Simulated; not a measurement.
# BH4 (doublet): PBE, r2SCAN, PBE0, B3LYP over a scan of the distance H1–H2 along a hydrogen transfer, cc-pVDZ, part 2 of 3

Gaussian basis; cc-pVDZ, all electrons in the functionals. Earlier steps stand in the parts before.

## 16. r2SCAN, 1.034 Å

File in.yaml:

```yaml
crystal:
  periodic: [false, false, false]
  atoms:
    - {symbol: H, position_ang: [-2.231547, 0.000000, 0.000000]}
    - {symbol: H, position_ang: [-1.197547, 0.000000, 0.000000]}
    - {symbol: B, position_ang: [0.189453, 0.000000, 0.000000]}
    - {symbol: H, position_ang: [0.698526, 0.000000, 1.077008]}
    - {symbol: H, position_ang: [0.698526, 0.000000, -1.077008]}
basis:
  gaussian: {orbitals: cc-pVDZ}
magnetization: {spin_polarized: true, initial_magnetization: 1}
hamiltonian: {xc: {name: r2SCAN}}
```

Command:

```
dft run in.yaml --threads 1 --pin off --events-out ev --progress --plain --max-ram 4096MiB --backend cpu
```

Log, cut to the lines that bear on the results:

```text
Functional definition: r2SCAN
  name "r2SCAN"
  cite "Furness, Kaplan, Ning, Perdew & Sun, J. Phys. Chem. Lett. 11, 8208 (2020) doi:10.1021/acs.jpclett.0c02405"
  cite "Furness, Kaplan, Ning, Perdew & Sun, J. Phys. Chem. Lett. 11, 9248 (2020) doi:10.1021/acs.jpclett.0c03077"
  parent r2scan
[...]
386 factors; their error is unknown
[...]
mean field -736.49957318 eV, -27.0658600970 hartree, gradient 4.2e-5 eV, S^2 0.758498; 4 other end points of the search recorded, 0 dependent functions left out
reference -736.49958269 eV, -27.0658604465 hartree; 5, 4 occupied and 29, 30 virtual orbitals, 386 factors
Total energy: -736.49958269 eV, -27.0658604465 hartree
```

It took 1.6 s on 1 thread of AMD EPYC 7R13, shared host.

From the report: ⟨S²⟩ of the determinant 0.758 (pure doublet: 0.75).

From 0.745 Å: -15.1 kJ/mol.

## 17. r2SCAN, 1.106 Å

File in.yaml:

```yaml
crystal:
  periodic: [false, false, false]
  atoms:
    - {symbol: H, position_ang: [-2.236436, 0.000000, 0.000000]}
    - {symbol: H, position_ang: [-1.130436, 0.000000, 0.000000]}
    - {symbol: B, position_ang: [0.184564, 0.000000, 0.000000]}
    - {symbol: H, position_ang: [0.693637, 0.000000, 1.077008]}
    - {symbol: H, position_ang: [0.693637, 0.000000, -1.077008]}
basis:
  gaussian: {orbitals: cc-pVDZ}
magnetization: {spin_polarized: true, initial_magnetization: 1}
hamiltonian: {xc: {name: r2SCAN}}
```

The command is unchanged.

Log, cut to the lines that bear on the results:

```text
Functional definition: r2SCAN
  name "r2SCAN"
  cite "Furness, Kaplan, Ning, Perdew & Sun, J. Phys. Chem. Lett. 11, 8208 (2020) doi:10.1021/acs.jpclett.0c02405"
  cite "Furness, Kaplan, Ning, Perdew & Sun, J. Phys. Chem. Lett. 11, 9248 (2020) doi:10.1021/acs.jpclett.0c03077"
  parent r2scan
[...]
386 factors; their error is unknown
[...]
mean field -736.53435093 eV, -27.0671381558 hartree, gradient 3.4e-5 eV, S^2 0.756792; 1 other end points of the search recorded, 0 dependent functions left out
reference -736.53436038 eV, -27.0671385032 hartree; 5, 4 occupied and 29, 30 virtual orbitals, 386 factors
Total energy: -736.53436038 eV, -27.0671385032 hartree
```

Wall time 0.85 s (1 thread of AMD EPYC 7R13, shared host).

From the report: ⟨S²⟩ of the determinant 0.757 (pure doublet: 0.75).

From 0.745 Å: -18.4 kJ/mol.

## 18. r2SCAN, 1.179 Å

File in.yaml:

```yaml
crystal:
  periodic: [false, false, false]
  atoms:
    - {symbol: H, position_ang: [-2.241394, 0.000000, 0.000000]}
    - {symbol: H, position_ang: [-1.062394, 0.000000, 0.000000]}
    - {symbol: B, position_ang: [0.179606, 0.000000, 0.000000]}
    - {symbol: H, position_ang: [0.688679, 0.000000, 1.077008]}
    - {symbol: H, position_ang: [0.688680, 0.000000, -1.077008]}
basis:
  gaussian: {orbitals: cc-pVDZ}
magnetization: {spin_polarized: true, initial_magnetization: 1}
hamiltonian: {xc: {name: r2SCAN}}
output: {forces: true}
```

Same command.

Log:

```text
Functional definition: r2SCAN
  name "r2SCAN"
  cite "Furness, Kaplan, Ning, Perdew & Sun, J. Phys. Chem. Lett. 11, 8208 (2020) doi:10.1021/acs.jpclett.0c02405"
  cite "Furness, Kaplan, Ning, Perdew & Sun, J. Phys. Chem. Lett. 11, 9248 (2020) doi:10.1021/acs.jpclett.0c03077"
  parent r2scan
  parameter k0 = 0.174
  parameter k1 = 0.065
  parameter a1 = 4.9479
  exchange = r2scan_x(k0 = k0, k1 = k1, a1 = a1)
  correlation = r2scan_c
386 factors; their error is unknown
mean field evaluation 1: about -735.8809 eV, gradient 8.5e0 eV
mean field evaluation 2: about -736.2496 eV, gradient 6.1e0 eV
mean field evaluation 4: about -736.5614 eV, gradient 1.6e-1 eV
mean field evaluation 8: about -736.5455 eV, gradient 1.2e-2 eV
mean field -736.54554402 eV, -27.0675494943 hartree, gradient 2.6e-5 eV, S^2 0.755101; 0 other end points of the search recorded, 0 dependent functions left out
the calculation of the forces begins
reference -736.54555345 eV, -27.0675498409 hartree; 5, 4 occupied and 29, 30 virtual orbitals, 386 factors
Total energy: -736.54555345 eV, -27.0675498409 hartree
Atom 0 at    -2.241394     0.000000     0.000000 Å, force    -0.615201     0.000000    -0.000000 eV/Å
Atom 1 at    -1.062394     0.000000     0.000000 Å, force    -0.205153    -0.000000    -0.000000 eV/Å
Atom 2 at     0.179606     0.000000     0.000000 Å, force     0.052300    -0.000000     0.000000 eV/Å
Atom 3 at     0.688679     0.000000     1.077008 Å, force     0.384027     0.000000     0.123258 eV/Å
Atom 4 at     0.688680     0.000000    -1.077008 Å, force     0.384027     0.000000    -0.123258 eV/Å
Dipole moment:     0.194409    -0.000000     0.000000 e Å
```

It took 0.85 s on 1 thread of AMD EPYC 7R13, shared host.

From the report: ⟨S²⟩ of the determinant 0.755 (pure doublet: 0.75).

From 0.745 Å: -19.5 kJ/mol.

## 19. r2SCAN, 1.251 Å

File in.yaml:

```yaml
crystal:
  periodic: [false, false, false]
  atoms:
    - {symbol: H, position_ang: [-2.246283, 0.000000, 0.000000]}
    - {symbol: H, position_ang: [-0.995283, 0.000000, 0.000000]}
    - {symbol: B, position_ang: [0.174717, 0.000000, 0.000000]}
    - {symbol: H, position_ang: [0.683790, 0.000000, 1.077008]}
    - {symbol: H, position_ang: [0.683790, 0.000000, -1.077008]}
basis:
  gaussian: {orbitals: cc-pVDZ}
magnetization: {spin_polarized: true, initial_magnetization: 1}
hamiltonian: {xc: {name: r2SCAN}}
```

Launched as before.

Log, cut to the lines that bear on the results:

```text
Functional definition: r2SCAN
  name "r2SCAN"
  cite "Furness, Kaplan, Ning, Perdew & Sun, J. Phys. Chem. Lett. 11, 8208 (2020) doi:10.1021/acs.jpclett.0c02405"
  cite "Furness, Kaplan, Ning, Perdew & Sun, J. Phys. Chem. Lett. 11, 9248 (2020) doi:10.1021/acs.jpclett.0c03077"
  parent r2scan
[...]
386 factors; their error is unknown
[...]
mean field -736.48854182 eV, -27.0654547022 hartree, gradient 8.7e-5 eV, S^2 0.753763; 0 other end points of the search recorded, 0 dependent functions left out
reference -736.48855127 eV, -27.0654550494 hartree; 5, 4 occupied and 29, 30 virtual orbitals, 386 factors
Total energy: -736.48855127 eV, -27.0654550494 hartree
```

It took 0.72 s on 1 thread of AMD EPYC 7R13, shared host.

From the report: ⟨S²⟩ of the determinant 0.754 (pure doublet: 0.75).

From 0.745 Å: -14.0 kJ/mol.

## 20. PBE0, 0.693 Å

File in.yaml:

```yaml
crystal:
  periodic: [false, false, false]
  atoms:
    - {symbol: H, position_ang: [-2.208390, 0.000000, 0.000000]}
    - {symbol: H, position_ang: [-1.515390, 0.000000, 0.000000]}
    - {symbol: B, position_ang: [0.212610, 0.000000, 0.000000]}
    - {symbol: H, position_ang: [0.721683, 0.000000, 1.077008]}
    - {symbol: H, position_ang: [0.721683, 0.000000, -1.077008]}
basis:
  gaussian: {orbitals: cc-pVDZ}
magnetization: {spin_polarized: true, initial_magnetization: 1}
hamiltonian: {xc: {name: PBE0}}
output: {forces: true, orbitals: {seedname: orbitals}}
```

The command is unchanged.

Log:

```text
Functional definition: PBE0
  name "PBE0"
  cite "Adamo & Barone, J. Chem. Phys. 110, 6158 (1999) doi:10.1063/1.478522"
  cite "Perdew, Burke & Ernzerhof, Phys. Rev. Lett. 77, 3865 (1996) doi:10.1103/PhysRevLett.77.3865"
  parent pbe
  parameter a = 0.25
  parameter kappa = 0.804
  parameter beta = 0.06672455060314922
  exchange = (1 - a)*pbe_x(kappa = kappa, mu = beta*pi^2/3) + a*exact_x
  correlation = pbe_c(beta = beta)
302 factors; integrals over basis functions are off by at most 1.2e-3 eV
mean field evaluation 1: about -735.2192 eV, gradient 6.1e0 eV
mean field evaluation 2: about -735.5224 eV, gradient 2.0e0 eV
mean field evaluation 4: about -735.5580 eV, gradient 1.3e-1 eV
mean field evaluation 8: about -735.5565 eV, gradient 1.2e-3 eV
mean field evaluation 16: about -735.2637 eV, gradient 2.8e0 eV
mean field -735.55653858 eV, -27.0312042145 hartree, gradient 1.6e-5 eV, S^2 0.754058; 1 other end points of the search recorded, 0 dependent functions left out
the calculation of the forces begins
reference -735.55655986 eV, -27.0312049968 hartree; 5, 4 occupied and 29, 30 virtual orbitals, 302 factors
Total energy: -735.55655986 eV, -27.0312049968 hartree
Atom 0 at    -2.208390     0.000000     0.000000 Å, force    -4.892200    -0.000000    -0.000000 eV/Å
Atom 1 at    -1.515390     0.000000     0.000000 Å, force     3.862181    -0.000000     0.000000 eV/Å
Atom 2 at     0.212610     0.000000     0.000000 Å, force     0.578874    -0.000000     0.000000 eV/Å
Atom 3 at     0.721683     0.000000     1.077008 Å, force     0.225572     0.000000     0.276028 eV/Å
Atom 4 at     0.721683     0.000000    -1.077008 Å, force     0.225572     0.000000    -0.276028 eV/Å
Dipole moment:     0.104315     0.000000    -0.000000 e Å
```

Run time: 0.55 s. Hardware: 1 thread of AMD EPYC 7R13, shared host.

From the report: ⟨S²⟩ of the determinant 0.754 (pure doublet: 0.75).

## 21. PBE0, 0.745 Å

File in.yaml:

```yaml
crystal:
  periodic: [false, false, false]
  atoms:
    - {symbol: H, position_ang: [-2.211922, 0.000000, 0.000000]}
    - {symbol: H, position_ang: [-1.466922, 0.000000, 0.000000]}
    - {symbol: B, position_ang: [0.209078, 0.000000, 0.000000]}
    - {symbol: H, position_ang: [0.718151, 0.000000, 1.077008]}
    - {symbol: H, position_ang: [0.718152, 0.000000, -1.077008]}
basis:
  gaussian: {orbitals: cc-pVDZ}
magnetization: {spin_polarized: true, initial_magnetization: 1}
hamiltonian: {xc: {name: PBE0}}
output: {orbitals: {seedname: orbitals}}
```

Same command.

Log, cut to the lines that bear on the results:

```text
Functional definition: PBE0
  name "PBE0"
  cite "Adamo & Barone, J. Chem. Phys. 110, 6158 (1999) doi:10.1063/1.478522"
  cite "Perdew, Burke & Ernzerhof, Phys. Rev. Lett. 77, 3865 (1996) doi:10.1103/PhysRevLett.77.3865"
  parent pbe
[...]
386 factors; their error is unknown
[...]
mean field -735.70499487 eV, -27.0366598825 hartree, gradient 8.5e-6 eV, S^2 0.755054; 1 other end points of the search recorded, 0 dependent functions left out
reference -735.70501676 eV, -27.0366606872 hartree; 5, 4 occupied and 29, 30 virtual orbitals, 386 factors
Total energy: -735.70501676 eV, -27.0366606872 hartree
```

Wall time 0.7 s (1 thread of AMD EPYC 7R13, shared host).

From the report: ⟨S²⟩ of the determinant 0.755 (pure doublet: 0.75).

## 22. PBE0, 0.817 Å

File in.yaml:

```yaml
crystal:
  periodic: [false, false, false]
  atoms:
    - {symbol: H, position_ang: [-2.216811, 0.000000, 0.000000]}
    - {symbol: H, position_ang: [-1.399811, 0.000000, 0.000000]}
    - {symbol: B, position_ang: [0.204189, 0.000000, 0.000000]}
    - {symbol: H, position_ang: [0.713262, 0.000000, 1.077008]}
    - {symbol: H, position_ang: [0.713262, 0.000000, -1.077008]}
basis:
  gaussian: {orbitals: cc-pVDZ}
magnetization: {spin_polarized: true, initial_magnetization: 1}
hamiltonian: {xc: {name: PBE0}}
output: {orbitals: {seedname: orbitals}}
```

Same command.

Log, cut to the lines that bear on the results:

```text
Functional definition: PBE0
  name "PBE0"
  cite "Adamo & Barone, J. Chem. Phys. 110, 6158 (1999) doi:10.1063/1.478522"
  cite "Perdew, Burke & Ernzerhof, Phys. Rev. Lett. 77, 3865 (1996) doi:10.1103/PhysRevLett.77.3865"
  parent pbe
[...]
386 factors; their error is unknown
[...]
mean field -735.79297560 eV, -27.0398931149 hartree, gradient 1.0e-5 eV, S^2 0.756673; 1 other end points of the search recorded, 0 dependent functions left out
reference -735.79299839 eV, -27.0398939525 hartree; 5, 4 occupied and 29, 30 virtual orbitals, 386 factors
Total energy: -735.79299839 eV, -27.0398939525 hartree
```

It took 0.64 s on 1 thread of AMD EPYC 7R13, shared host.

From the report: ⟨S²⟩ of the determinant 0.757 (pure doublet: 0.75).

From 0.745 Å: -8.5 kJ/mol.

## 23. PBE0, 0.890 Å

File in.yaml:

```yaml
crystal:
  periodic: [false, false, false]
  atoms:
    - {symbol: H, position_ang: [-2.221768, 0.000000, 0.000000]}
    - {symbol: H, position_ang: [-1.331768, 0.000000, 0.000000]}
    - {symbol: B, position_ang: [0.199232, 0.000000, 0.000000]}
    - {symbol: H, position_ang: [0.708305, 0.000000, 1.077008]}
    - {symbol: H, position_ang: [0.708305, 0.000000, -1.077008]}
basis:
  gaussian: {orbitals: cc-pVDZ}
magnetization: {spin_polarized: true, initial_magnetization: 1}
hamiltonian: {xc: {name: PBE0}}
output: {orbitals: {seedname: orbitals}}
```

Same command.

Log, cut to the lines that bear on the results:

```text
Functional definition: PBE0
  name "PBE0"
  cite "Adamo & Barone, J. Chem. Phys. 110, 6158 (1999) doi:10.1063/1.478522"
  cite "Perdew, Burke & Ernzerhof, Phys. Rev. Lett. 77, 3865 (1996) doi:10.1103/PhysRevLett.77.3865"
  parent pbe
[...]
386 factors; their error is unknown
[...]
mean field -735.82090134 eV, -27.0409193668 hartree, gradient 2.9e-5 eV, S^2 0.758047; 1 other end points of the search recorded, 0 dependent functions left out
reference -735.82092485 eV, -27.0409202310 hartree; 5, 4 occupied and 29, 30 virtual orbitals, 386 factors
Total energy: -735.82092485 eV, -27.0409202310 hartree
```

It took 0.52 s on 1 thread of AMD EPYC 7R13, shared host.

From the report: ⟨S²⟩ of the determinant 0.758 (pure doublet: 0.75).

From 0.745 Å: -11.2 kJ/mol.

## 24. PBE0, 0.962 Å

File in.yaml:

```yaml
crystal:
  periodic: [false, false, false]
  atoms:
    - {symbol: H, position_ang: [-2.226658, 0.000000, 0.000000]}
    - {symbol: H, position_ang: [-1.264658, 0.000000, 0.000000]}
    - {symbol: B, position_ang: [0.194342, 0.000000, 0.000000]}
    - {symbol: H, position_ang: [0.703415, 0.000000, 1.077008]}
    - {symbol: H, position_ang: [0.703416, 0.000000, -1.077008]}
basis:
  gaussian: {orbitals: cc-pVDZ}
magnetization: {spin_polarized: true, initial_magnetization: 1}
hamiltonian: {xc: {name: PBE0}}
output: {orbitals: {seedname: orbitals}}
```

The command is unchanged.

Log, cut to the lines that bear on the results:

```text
Functional definition: PBE0
  name "PBE0"
  cite "Adamo & Barone, J. Chem. Phys. 110, 6158 (1999) doi:10.1063/1.478522"
  cite "Perdew, Burke & Ernzerhof, Phys. Rev. Lett. 77, 3865 (1996) doi:10.1103/PhysRevLett.77.3865"
  parent pbe
[...]
386 factors; their error is unknown
[...]
mean field -735.84010053 eV, -27.0416249242 hartree, gradient 2.6e-5 eV, S^2 0.758408; 1 other end points of the search recorded, 0 dependent functions left out
reference -735.84012445 eV, -27.0416258032 hartree; 5, 4 occupied and 29, 30 virtual orbitals, 386 factors
Total energy: -735.84012445 eV, -27.0416258032 hartree
```

Run time: 0.45 s. Hardware: 1 thread of AMD EPYC 7R13, shared host.

From the report: ⟨S²⟩ of the determinant 0.758 (pure doublet: 0.75).

From 0.745 Å: -13.0 kJ/mol.

## 25. PBE0, 1.034 Å

File in.yaml:

```yaml
crystal:
  periodic: [false, false, false]
  atoms:
    - {symbol: H, position_ang: [-2.231547, 0.000000, 0.000000]}
    - {symbol: H, position_ang: [-1.197547, 0.000000, 0.000000]}
    - {symbol: B, position_ang: [0.189453, 0.000000, 0.000000]}
    - {symbol: H, position_ang: [0.698526, 0.000000, 1.077008]}
    - {symbol: H, position_ang: [0.698526, 0.000000, -1.077008]}
basis:
  gaussian: {orbitals: cc-pVDZ}
magnetization: {spin_polarized: true, initial_magnetization: 1}
hamiltonian: {xc: {name: PBE0}}
output: {orbitals: {seedname: orbitals}}
```

The command is unchanged.

Log, cut to the lines that bear on the results:

```text
Functional definition: PBE0
  name "PBE0"
  cite "Adamo & Barone, J. Chem. Phys. 110, 6158 (1999) doi:10.1063/1.478522"
  cite "Perdew, Burke & Ernzerhof, Phys. Rev. Lett. 77, 3865 (1996) doi:10.1103/PhysRevLett.77.3865"
  parent pbe
[...]
386 factors; their error is unknown
[...]
mean field -735.87124655 eV, -27.0427695193 hartree, gradient 2.0e-5 eV, S^2 0.757558; 1 other end points of the search recorded, 0 dependent functions left out
reference -735.87127063 eV, -27.0427704042 hartree; 5, 4 occupied and 29, 30 virtual orbitals, 386 factors
Total energy: -735.87127063 eV, -27.0427704042 hartree
```

Wall time 0.43 s (1 thread of AMD EPYC 7R13, shared host).

From the report: ⟨S²⟩ of the determinant 0.758 (pure doublet: 0.75).

From 0.745 Å: -16.0 kJ/mol.

## 26. PBE0, 1.106 Å

File in.yaml:

```yaml
crystal:
  periodic: [false, false, false]
  atoms:
    - {symbol: H, position_ang: [-2.236436, 0.000000, 0.000000]}
    - {symbol: H, position_ang: [-1.130436, 0.000000, 0.000000]}
    - {symbol: B, position_ang: [0.184564, 0.000000, 0.000000]}
    - {symbol: H, position_ang: [0.693637, 0.000000, 1.077008]}
    - {symbol: H, position_ang: [0.693637, 0.000000, -1.077008]}
basis:
  gaussian: {orbitals: cc-pVDZ}
magnetization: {spin_polarized: true, initial_magnetization: 1}
hamiltonian: {xc: {name: PBE0}}
output: {orbitals: {seedname: orbitals}}
```

The command is unchanged.

Log, cut to the lines that bear on the results:

```text
Functional definition: PBE0
  name "PBE0"
  cite "Adamo & Barone, J. Chem. Phys. 110, 6158 (1999) doi:10.1063/1.478522"
  cite "Perdew, Burke & Ernzerhof, Phys. Rev. Lett. 77, 3865 (1996) doi:10.1103/PhysRevLett.77.3865"
  parent pbe
[...]
386 factors; their error is unknown
[...]
mean field -735.90731673 eV, -27.0440950740 hartree, gradient 8.0e-5 eV, S^2 0.755984; 1 other end points of the search recorded, 0 dependent functions left out
reference -735.90734087 eV, -27.0440959611 hartree; 5, 4 occupied and 29, 30 virtual orbitals, 386 factors
Total energy: -735.90734087 eV, -27.0440959611 hartree
```

It took 0.43 s on 1 thread of AMD EPYC 7R13, shared host.

From the report: ⟨S²⟩ of the determinant 0.756 (pure doublet: 0.75).

From 0.745 Å: -19.5 kJ/mol.

## 27. PBE0, 1.179 Å

File in.yaml:

```yaml
crystal:
  periodic: [false, false, false]
  atoms:
    - {symbol: H, position_ang: [-2.241394, 0.000000, 0.000000]}
    - {symbol: H, position_ang: [-1.062394, 0.000000, 0.000000]}
    - {symbol: B, position_ang: [0.179606, 0.000000, 0.000000]}
    - {symbol: H, position_ang: [0.688679, 0.000000, 1.077008]}
    - {symbol: H, position_ang: [0.688680, 0.000000, -1.077008]}
basis:
  gaussian: {orbitals: cc-pVDZ}
magnetization: {spin_polarized: true, initial_magnetization: 1}
hamiltonian: {xc: {name: PBE0}}
output: {forces: true, orbitals: {seedname: orbitals}}
```

Launched as before.

Log:

```text
Functional definition: PBE0
  name "PBE0"
  cite "Adamo & Barone, J. Chem. Phys. 110, 6158 (1999) doi:10.1063/1.478522"
  cite "Perdew, Burke & Ernzerhof, Phys. Rev. Lett. 77, 3865 (1996) doi:10.1103/PhysRevLett.77.3865"
  parent pbe
  parameter a = 0.25
  parameter kappa = 0.804
  parameter beta = 0.06672455060314922
  exchange = (1 - a)*pbe_x(kappa = kappa, mu = beta*pi^2/3) + a*exact_x
  correlation = pbe_c(beta = beta)
303 factors; integrals over basis functions are off by at most 1.5e-3 eV
mean field evaluation 1: about -735.4652 eV, gradient 6.9e0 eV
mean field evaluation 2: about -735.8014 eV, gradient 3.7e0 eV
mean field evaluation 4: about -735.9218 eV, gradient 1.6e-1 eV
mean field evaluation 8: about -735.9206 eV, gradient 1.8e-3 eV
mean field -735.92056795 eV, -27.0445820473 hartree, gradient 5.9e-5 eV, S^2 0.754329; 0 other end points of the search recorded, 0 dependent functions left out
the calculation of the forces begins
reference -735.92059214 eV, -27.0445829363 hartree; 5, 4 occupied and 29, 30 virtual orbitals, 303 factors
Total energy: -735.92059214 eV, -27.0445829363 hartree
Atom 0 at    -2.241394     0.000000     0.000000 Å, force    -0.622647    -0.000000    -0.000000 eV/Å
Atom 1 at    -1.062394     0.000000     0.000000 Å, force    -0.165871     0.000000    -0.000000 eV/Å
Atom 2 at     0.179606     0.000000     0.000000 Å, force    -0.027114     0.000000    -0.000000 eV/Å
Atom 3 at     0.688679     0.000000     1.077008 Å, force     0.407816    -0.000000     0.148282 eV/Å
Atom 4 at     0.688680     0.000000    -1.077008 Å, force     0.407816    -0.000000    -0.148282 eV/Å
Dipole moment:     0.186816    -0.000000     0.000000 e Å
```

Run time: 0.45 s. Hardware: 1 thread of AMD EPYC 7R13, shared host.

From the report: ⟨S²⟩ of the determinant 0.754 (pure doublet: 0.75).

From 0.745 Å: -20.8 kJ/mol.

## 28. PBE0, 1.251 Å

File in.yaml:

```yaml
crystal:
  periodic: [false, false, false]
  atoms:
    - {symbol: H, position_ang: [-2.246283, 0.000000, 0.000000]}
    - {symbol: H, position_ang: [-0.995283, 0.000000, 0.000000]}
    - {symbol: B, position_ang: [0.174717, 0.000000, 0.000000]}
    - {symbol: H, position_ang: [0.683790, 0.000000, 1.077008]}
    - {symbol: H, position_ang: [0.683790, 0.000000, -1.077008]}
basis:
  gaussian: {orbitals: cc-pVDZ}
magnetization: {spin_polarized: true, initial_magnetization: 1}
hamiltonian: {xc: {name: PBE0}}
output: {orbitals: {seedname: orbitals}}
```

The command is unchanged.

Log, cut to the lines that bear on the results:

```text
Functional definition: PBE0
  name "PBE0"
  cite "Adamo & Barone, J. Chem. Phys. 110, 6158 (1999) doi:10.1063/1.478522"
  cite "Perdew, Burke & Ernzerhof, Phys. Rev. Lett. 77, 3865 (1996) doi:10.1103/PhysRevLett.77.3865"
  parent pbe
[...]
386 factors; their error is unknown
[...]
mean field -735.86757380 eV, -27.0426345480 hartree, gradient 6.2e-5 eV, S^2 0.753019; 0 other end points of the search recorded, 0 dependent functions left out
reference -735.86759805 eV, -27.0426354394 hartree; 5, 4 occupied and 29, 30 virtual orbitals, 386 factors
Total energy: -735.86759805 eV, -27.0426354394 hartree
```

Run time: 0.39 s. Hardware: 1 thread of AMD EPYC 7R13, shared host.

From the report: ⟨S²⟩ of the determinant 0.753 (pure doublet: 0.75).

From 0.745 Å: -15.7 kJ/mol.

[end of part 2 of 3]
